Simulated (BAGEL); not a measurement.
**A workflow on BH (SMILES [BH])**

Aim: an optimisation with harmonic vibrations (HF/def2-SVP), then a single-point energy (RI-MP2/def2-SVP) of BH. 

The calculation is run with BAGEL 1.2.2.

8 further runs of the same task are left out: 4 that didn't finish, 4 set aside as unsound or not needed.

**The experiment to reproduce.**

Huber and Herzberg, Constants of Diatomic Molecules quotes, for the gas: bond length 1.2324 Å; harmonic wavenumber 2366.9 cm⁻¹.

The runs below are set against these values where they give the same quantity.

## Step 1: The structure to begin with

BH has 2 atoms, charge 0, and is taken as a singlet. SMILES: `[BH]`. All atoms were displaced at random from a relaxed shape. The run starts from this shape.

Bond lengths: B1–H2 1.235 Å.

## Step 2: An optimisation with harmonic vibrations at HF/def2-SVP (density fitting with svp-jkfit) (run 1)

File input.json:

```json
{ "bagel": [

{
  "title": "molecule",
  "basis": "svp",
  "df_basis": "svp-jkfit",
  "angstrom": "true",
  "geometry": [
    { "atom": "B", "xyz": [    0.045109,    0.016023,   -0.018283 ] },
    { "atom": "H", "xyz": [   -0.025117,   -0.002334,    1.214542 ] }
  ]
},
{
  "title": "optimize",
  "maxiter": 40,
  "method": [
    {
      "title": "hf"
    }
  ]
},
{
  "title": "hessian",
  "method": [
    {
      "title": "hf"
    }
  ]
}

]}
```

Started as:

```
$ BAGEL_NUM_THREADS=1 BAGEL input.json > input.out
```

Output:

```text
* using 1 threads per process

  ===============================================================
  ===============================================================

  *** Geometry ***

  { "atom" : "B", "xyz" : [      0.085244,      0.030279,     -0.034550 ] },
  { "atom" : "H", "xyz" : [     -0.047464,     -0.004411,      2.295152 ] },

  Number of auxiliary basis functions:       93

  Since a DF basis is specified, we compute 2- and 3-index integrals:
    o Being stored without compression. Storage requirement is 0.000 GB

  Number of basis functions:       19
  Number of electrons      :        6

    * METHOD: MOLECULE                             0.01

    o Connectivitiy analysis
       bond:       0     1     bond length    2.3337 bohr
      Nonredundant internal coordinate generated (dim = 1)
    * Use approximate Hessian for optimization

  *** RHF ***

[... 11 lines left out ...]
    * SCF iteration converged.
[... 1 line left out ...]
    * Permanent dipole moment:
[... 14 lines left out ...]
  === Convergence status ===
[... 1 line left out ...]
                         Maximum     Tolerance   Converged?
[... 32 lines left out ...]
  ++ Mass Weighted Hessian ++
[... 11 lines left out ...]
  ++ Symmetrized Mass Weighted Hessian ++
[... 11 lines left out ...]
 Mass Weighted Hessian Eigenvalues
[... 2 lines left out ...]
  ++ Mass Weighted Hessian Eigenvectors ++
[... 9 lines left out ...]
    * Vibrational frequencies, IR intensities, and corresponding cartesian eigenvectors

                                    0                   1                   2                   3                   4                   5
      Freq (cm-1)                0.00                0.00                0.00                0.00                0.00             2557.34

 IR Int. (km/mol)                0.00                0.00                0.00                0.00                0.00              371.68
[... 7 lines of this table left out ...]
                5            -0.00004             0.05600            -0.19487             0.07964             0.20075            -0.95098

    * METHOD: HESSIAN                              0.20

  ===============================================================
```

Run time: 0.66 s. Hardware: 1 thread of Intel Xeon 6975P-C (Granite Rapids), shared host; peak memory 0.15 GiB.

## Step 3: The energy at RI-MP2/def2-SVP (density fitting with svp-jkfit) (run 2)

File input.json:

```json
{ "bagel": [

{
  "title": "molecule",
  "basis": "svp",
  "df_basis": "svp-jkfit",
  "angstrom": true,
  "geometry": [
    { "atom": "B", "xyz": [    0.045035,    0.016004,   -0.016986 ] },
    { "atom": "H", "xyz": [   -0.024748,   -0.002237,    1.208054 ] }
  ]
},
{
  "title": "hf"
},
{
  "title": "mp2",
  "ncore": 1
}

]}
```

Started as:

```
$ BAGEL_NUM_THREADS=1 BAGEL input.json > input.out
```

Output:

```text
* using 1 threads per process

  ===============================================================
  ===============================================================

  *** Geometry ***

  { "atom" : "B", "xyz" : [      0.085104,      0.030243,     -0.032099 ] },
  { "atom" : "H", "xyz" : [     -0.046767,     -0.004227,      2.282891 ] },

  Number of auxiliary basis functions:       93

  Since a DF basis is specified, we compute 2- and 3-index integrals:
    o Being stored without compression. Storage requirement is 0.000 GB

  Number of basis functions:       19
  Number of electrons      :        6

    * METHOD: MOLECULE                             0.01

  *** RHF ***

  === Nuclear Repulsion ===
     2.1561025215

      * DIIS with orbital gradients will be used.

  === RHF iteration (svp) ===
      0        -25.08613048          0.01171579           0.00
      1        -25.09733547          0.00382487           0.00
      2        -25.09915048          0.00042499           0.00
      3        -25.09918921          0.00008396           0.00
      4        -25.09919085          0.00000932           0.00
      5        -25.09919086          0.00000083           0.00
      6        -25.09919087          0.00000013           0.00
      7        -25.09919087          0.00000001           0.00
      8        -25.09919087          0.00000000           0.00
    * SCF iteration converged.

    * Permanent dipole moment:
           (    0.040838,     0.010675,    -0.716915) a.u.

    * METHOD: HF                                   0.02

  *** RHF ***

  === Nuclear Repulsion ===
     2.1561025215

      * DIIS with orbital gradients will be used.

  === RHF iteration (svp) ===
      0        -25.09919087          0.00000000           0.00
    * SCF iteration converged.

    * Permanent dipole moment:
           (    0.040838,     0.010675,    -0.716915) a.u.

  === DF-MP2 calculation ===

    * freezing 1 orbital
    * 3-index integral transformation done
    * assembly done

      MP2 correlation energy:   -0.0596275819      0.00

      MP2 total energy:        -25.1588184470

    * METHOD: MP2                                  0.00

  ===============================================================
```

It took 0.36 s on 1 thread of Intel Xeon 6975P-C (Granite Rapids), shared host; peak memory 0.15 GiB.

## Step 4: Results

| quantity | value |
| --- | --- |
| run 1, HF/def2-SVP: total energy at the end | -25.09919 Eh |
| run 1, HF/def2-SVP: bond length | 1.227 Å |
| run 1, HF/def2-SVP: harmonic wavenumber | 2557 cm⁻¹ |
| run 1, HF/def2-SVP: zero-point energy | 15.3 kJ/mol |
| run 2, RI-MP2/def2-SVP: total energy | -25.15882 Eh |
| run 2, RI-MP2/def2-SVP: correlation energy (1 core orbital frozen) | -59.6 mEh |

In words: The one mode (run 1, HF/def2-SVP) is real, so the shape is a minimum at this level. At HF/def2-SVP: The measured bond length is 1.232 Å (Huber and Herzberg, Constants of Diatomic Molecules); the computed value is 0.005 Å (0.4 %) too low. At HF/def2-SVP: Experiment gives 2367 cm⁻¹ for the harmonic wavenumber (Huber and Herzberg, Constants of Diatomic Molecules), so the computed value is 190 cm⁻¹ (8 %) too high.
